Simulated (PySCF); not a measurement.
CH₂F₂, triplet, at the geometry of the source list (a higher spin typed on purpose: for a closed-shell molecule this is an excited state); PBE/6-31+G*, IEF-PCM(dichloromethane) (PySCF).

Input for PySCF:
```python
from pyscf import gto, scf, dft, solvent

mol = gto.M(
    atom='''
F    -1.06190000   -0.75210000   -0.03080000
C    -0.00280000    0.07300000    0.00700000
F     1.11210000   -0.67040000   -0.10770000
H     0.01150000    0.58700000    0.97830000
H    -0.05900000    0.76250000   -0.84670000
''',
    basis='6-31+g*',
    spin=2,
    verbose=4,
)

mf = dft.UKS(mol)
mf.xc = 'pbe'
mf = mf.PCM()
mf.with_solvent.method = 'IEF-PCM'
mf.with_solvent.eps = 8.93
mf.kernel()
mf.analyze()
```

### Question
Predict the main parts of the log of this PySCF run.

### Answer

```
PySCF version 2.14.0

[INPUT] verbose = 4
[INPUT] num. atoms = 5
[INPUT] num. electrons = 26
[INPUT] charge = 0
[INPUT] spin (= nelec alpha-beta = 2S) = 2
[INPUT] symmetry False subgroup None
[INPUT] Mole.unit = angstrom
[INPUT] Symbol           X                Y                Z      unit          X                Y                Z       unit  Magmom
[INPUT]  1 F     -1.061900000000  -0.752100000000  -0.030800000000 AA   -2.006700171676  -1.421263018285  -0.058203564637 Bohr   0.0
[INPUT]  2 C     -0.002800000000   0.073000000000   0.007000000000 AA   -0.005291233149   0.137950007093   0.013228082872 Bohr   0.0
[INPUT]  3 F      1.112100000000  -0.670400000000  -0.107700000000 AA    2.101564423129  -1.266872393908  -0.203523503616 Bohr   0.0
[INPUT]  4 H      0.011500000000   0.587000000000   0.978300000000 AA    0.021731850432   1.109269235120   1.848719067662 Bohr   0.0
[INPUT]  5 H     -0.059000000000   0.762500000000  -0.846700000000 AA   -0.111493841349   1.440916169981  -1.600031109669 Bohr   0.0

nuclear repulsion = 77.8437002914935
number of shells = 28
number of NR pGTOs = 101
number of NR cGTOs = 58
basis = 6-31+g*
ecp = {}

******** <class 'pyscf.solvent._attach_solvent.PCMUKS'> ********
method = PCMUKS
initial guess = minao
damping factor = 0
level_shift factor = 0
DIIS = <class 'pyscf.scf.diis.CDIIS'>
diis_start_cycle = 1
diis_space = 8
diis_damp = 0
SCF conv_tol = 1e-09
SCF conv_tol_grad = None
SCF max_cycles = 50
direct_scf = True
direct_scf_tol = 1e-13
number electrons alpha = 14  beta = 12
XC library pyscf.dft.libxc version 7.1.2
    S. Lehtola, C. Steigemann, M. J. T. Oliveira, and M. A. L. Marques,  SoftwareX 7, 1–5 (2018)
XC functionals = pbe
    J. P. Perdew, K. Burke, and M. Ernzerhof,  Phys. Rev. Lett. 77, 3865 (1996)
    J. P. Perdew, K. Burke, and M. Ernzerhof,  Phys. Rev. Lett. 78, 1396 (1997)
    J. P. Perdew, K. Burke, and M. Ernzerhof,  Phys. Rev. Lett. 77, 3865 (1996)
    J. P. Perdew, K. Burke, and M. Ernzerhof,  Phys. Rev. Lett. 78, 1396 (1997)
radial grids:
    Treutler-Ahlrichs [JCP 102, 346 (1995); DOI:10.1063/1.469408] (M4) radial grids

becke partition: Becke, JCP 88, 2547 (1988); DOI:10.1063/1.454033
pruning grids: <function nwchem_prune>
grids dens level: 3
symmetrized grids: False
atomic radii adjust function: <function treutler_atomic_radii_adjust>
small_rho_cutoff = 0
******** <class 'pyscf.solvent.pcm.PCM'> (In testing) ********

WARN: PCM is an experimental feature. It is still in testing.
Features and APIs may be changed in the future.

lebedev_order = 29 (302 grids per sphere)
eps = 8.93
frozen = False
Set gradient conv threshold to 3.16228e-05
tot grids = 62264
PCM E_diel = -0.000135150249814297
Solvent Energy = -0.000135150249814297
init E= -238.999135277087

PCM E_diel = -0.016171934270996
Solvent Energy = -0.016171934270996
cycle= 1 E= -238.405632261598  delta_E= 0.594  |g|= 0.305  |ddm|= 4.86

PCM E_diel = -0.00139702745826979
Solvent Energy = -0.00139702745826979
cycle= 2 E= -238.255537352817  delta_E= 0.15  |g|= 0.697  |ddm|= 2.41

PCM E_diel = -0.00983628758856926
Solvent Energy = -0.00983628758856926
cycle= 3 E= -238.446945847493  delta_E= -0.191  |g|= 0.0557  |ddm|= 1.57

PCM E_diel = -0.00942589654926791
Solvent Energy = -0.00942589654926791
cycle= 4 E= -238.447687904256  delta_E= -0.000742  |g|= 0.0373  |ddm|= 0.353

PCM E_diel = -0.0102912275055995
Solvent Energy = -0.0102912275055995
cycle= 5 E= -238.447719962031  delta_E= -3.21e-05  |g|= 0.0388  |ddm|= 0.157

PCM E_diel = -0.0105497258630184
Solvent Energy = -0.0105497258630184
cycle= 6 E= -238.448317710508  delta_E= -0.000598  |g|= 0.00449  |ddm|= 0.0632

PCM E_diel = -0.0111203298598631
Solvent Energy = -0.0111203298598631
cycle= 7 E= -238.448359096512  delta_E= -4.14e-05  |g|= 0.00155  |ddm|= 0.112

PCM E_diel = -0.01152243753885
Solvent Energy = -0.01152243753885
cycle= 8 E= -238.448377097786  delta_E= -1.8e-05  |g|= 0.000692  |ddm|= 0.0881

PCM E_diel = -0.0119012935319267
Solvent Energy = -0.0119012935319267
cycle= 9 E= -238.448387841826  delta_E= -1.07e-05  |g|= 0.000519  |ddm|= 0.0989

PCM E_diel = -0.0119447282750092
Solvent Energy = -0.0119447282750092
cycle= 10 E= -238.448393167535  delta_E= -5.33e-06  |g|= 0.000481  |ddm|= 0.057

PCM E_diel = -0.0120192152509578
Solvent Energy = -0.0120192152509578
cycle= 11 E= -238.448381924647  delta_E= 1.12e-05  |g|= 0.000375  |ddm|= 0.139

PCM E_diel = -0.0119768382334966
Solvent Energy = -0.0119768382334966
cycle= 12 E= -238.448374977607  delta_E= 6.95e-06  |g|= 0.000255  |ddm|= 0.152

PCM E_diel = -0.012018690137493
Solvent Energy = -0.012018690137493
cycle= 13 E= -238.448373468862  delta_E= 1.51e-06  |g|= 0.000151  |ddm|= 0.0949

PCM E_diel = -0.0119778022105291
Solvent Energy = -0.0119778022105291
cycle= 14 E= -238.448373489518  delta_E= -2.07e-08  |g|= 4.35e-05  |ddm|= 0.0225

PCM E_diel = -0.0119903589846699
Solvent Energy = -0.0119903589846699
cycle= 15 E= -238.448373487583  delta_E= 1.94e-09  |g|= 7.72e-05  |ddm|= 0.00735

PCM E_diel = -0.0119863733756933
Solvent Energy = -0.0119863733756933
cycle= 16 E= -238.448373489791  delta_E= -2.21e-09  |g|= 7.73e-06  |ddm|= 0.00336

PCM E_diel = -0.0119854315615011
Solvent Energy = -0.0119854315615011
cycle= 17 E= -238.448373489927  delta_E= -1.36e-10  |g|= 3.55e-06  |ddm|= 0.000484

PCM E_diel = -0.0119856950404156
Solvent Energy = -0.0119856950404156
Extra cycle  E= -238.448373490099  delta_E= -1.72e-10  |g|= 3.23e-06  |ddm|= 0.000194
converged SCF energy = -238.448373490099  <S^2> = 2.0009614  2S+1 = 3.0006409
**** SCF Summaries ****
Total Energy =                        -238.448373490098618
Nuclear Repulsion Energy =              77.843700291493519
One-electron Energy =                 -482.157748488871277
Two-electron Energy =                  165.877660402319549
Two-electron Coulomb Energy =          192.446468393738257
DFT Exchange-Correlation Energy =      -26.568807991418709
**** MO energy ****
                             alpha | beta                alpha | beta
MO #1   energy= -24.4112148653085  | -24.4028502357526  occ= 1 | 1
MO #2   energy= -24.4108667165191  | -24.4025501970297  occ= 1 | 1
MO #3   energy= -10.1288892531566  | -10.123288997264   occ= 1 | 1
MO #4   energy= -1.26759501800828  | -1.25116735514445  occ= 1 | 1
MO #5   energy= -1.21066945375018  | -1.19356791877403  occ= 1 | 1
MO #6   energy= -0.737377106485776 | -0.714116100927095 occ= 1 | 1
MO #7   energy= -0.598714181041601 | -0.579185483607838 occ= 1 | 1
MO #8   energy= -0.588054722135203 | -0.566522134077385 occ= 1 | 1
MO #9   energy= -0.585545421142857 | -0.563159053731395 occ= 1 | 1
MO #10  energy= -0.480285115076884 | -0.444198641900663 occ= 1 | 1
MO #11  energy= -0.454982529206863 | -0.439180239292349 occ= 1 | 1
MO #12  energy= -0.439880747187503 | -0.429548889905953 occ= 1 | 1
MO #13  energy= -0.403411515856064 | -0.359259686754349 occ= 1 | 0
MO #14  energy= -0.0386149946275149 | -0.00825261311873943 occ= 1 | 0
MO #15  energy= -0.0223400280332537 | -0.00560873821519067 occ= 0 | 0
MO #16  energy= -0.00268797306814599 | 0.0213955347813148 occ= 0 | 0
MO #17  energy= -0.000556459982737565 | 0.0358996863205361 occ= 0 | 0
MO #18  energy= 0.0696200324465313 | 0.0943103341107148 occ= 0 | 0
MO #19  energy= 0.0770662526990895 | 0.0977552380335762 occ= 0 | 0
MO #20  energy= 0.114152442530709  | 0.149265496821909  occ= 0 | 0
MO #21  energy= 0.118980330825174  | 0.150160651130292  occ= 0 | 0
MO #22  energy= 0.174992944668171  | 0.189079774419876  occ= 0 | 0

To work with the spin densities directly, `use mulliken_meta_spin()` only printing them here.

 ** Mulliken spin pop alpha/beta on meta-lowdin orthogonal AOs **
 ** Mulliken Spin Density (per AO)  **
spin_pop of  0 F 1s       -0.00000
spin_pop of  0 F 2s        0.00920
spin_pop of  0 F 3s        0.00155
spin_pop of  0 F 4s        0.03416
spin_pop of  0 F 2px       0.01387
spin_pop of  0 F 2py       0.00176
spin_pop of  0 F 2pz       0.26894
spin_pop of  0 F 3px       0.00214
spin_pop of  0 F 3py       0.00075
spin_pop of  0 F 3pz       0.00100
spin_pop of  0 F 4px      -0.00003
spin_pop of  0 F 4py       0.00155
spin_pop of  0 F 4pz      -0.00009
spin_pop of  0 F 3dxy      0.00016
spin_pop of  0 F 3dyz     -0.00003
spin_pop of  0 F 3dz^2     0.00068
spin_pop of  0 F 3dxz      0.00008
spin_pop of  0 F 3dx2-y2   -0.00003
spin_pop of  1 C 1s       -0.00000
spin_pop of  1 C 2s       -0.00897
spin_pop of  1 C 3s        0.13343
spin_pop of  1 C 4s        0.30106
spin_pop of  1 C 2px      -0.00187
spin_pop of  1 C 2py       0.18440
spin_pop of  1 C 2pz       0.17441
spin_pop of  1 C 3px      -0.00008
spin_pop of  1 C 3py       0.04861
spin_pop of  1 C 3pz       0.00299
spin_pop of  1 C 4px      -0.00001
spin_pop of  1 C 4py       0.02366
spin_pop of  1 C 4pz       0.00017
spin_pop of  1 C 3dxy     -0.00018
spin_pop of  1 C 3dyz      0.00236
spin_pop of  1 C 3dz^2     0.00059
spin_pop of  1 C 3dxz     -0.00024
spin_pop of  1 C 3dx2-y2    0.00032
spin_pop of  2 F 1s       -0.00000
spin_pop of  2 F 2s        0.00856
spin_pop of  2 F 3s        0.00154
spin_pop of  2 F 4s        0.03252
spin_pop of  2 F 2px       0.01306
spin_pop of  2 F 2py       0.00188
spin_pop of  2 F 2pz       0.26817
spin_pop of  2 F 3px       0.00201
spin_pop of  2 F 3py       0.00064
spin_pop of  2 F 3pz       0.00102
spin_pop of  2 F 4px      -0.00003
spin_pop of  2 F 4py       0.00174
spin_pop of  2 F 4pz      -0.00009
spin_pop of  2 F 3dxy      0.00013
spin_pop of  2 F 3dyz     -0.00002
spin_pop of  2 F 3dz^2     0.00065
spin_pop of  2 F 3dxz      0.00008
spin_pop of  2 F 3dx2-y2   -0.00002
spin_pop of  3 H 1s        0.20773
spin_pop of  3 H 2s        0.02875
spin_pop of  4 H 1s        0.20681
spin_pop of  4 H 2s        0.02852
 ** Mulliken Spin Density (per atom)  **
spin density of  0 F =      0.33566
spin density of  1 C =      0.86068
spin density of  2 F =      0.33184
spin density of  3 H =      0.23648
spin density of  4 H =      0.23534
 ** Mulliken pop alpha/beta on meta-lowdin orthogonal AOs **
 ** Mulliken pop       alpha | beta **
In total            14.00000 | 12.00000
 ** Mulliken atomic charges   ( Nelec_alpha | Nelec_beta ) **
charge of  0F =     -0.09528  (     4.71547      4.37981 )
charge of  1C =     -0.21024  (     3.53546      2.67478 )
charge of  2F =     -0.09441  (     4.71313      4.38128 )
charge of  3H =      0.19968  (     0.51840      0.28192 )
charge of  4H =      0.20025  (     0.51755      0.28221 )
Dipole moment(X, Y, Z, Debye): -0.01231,  4.42727,  0.40648
```
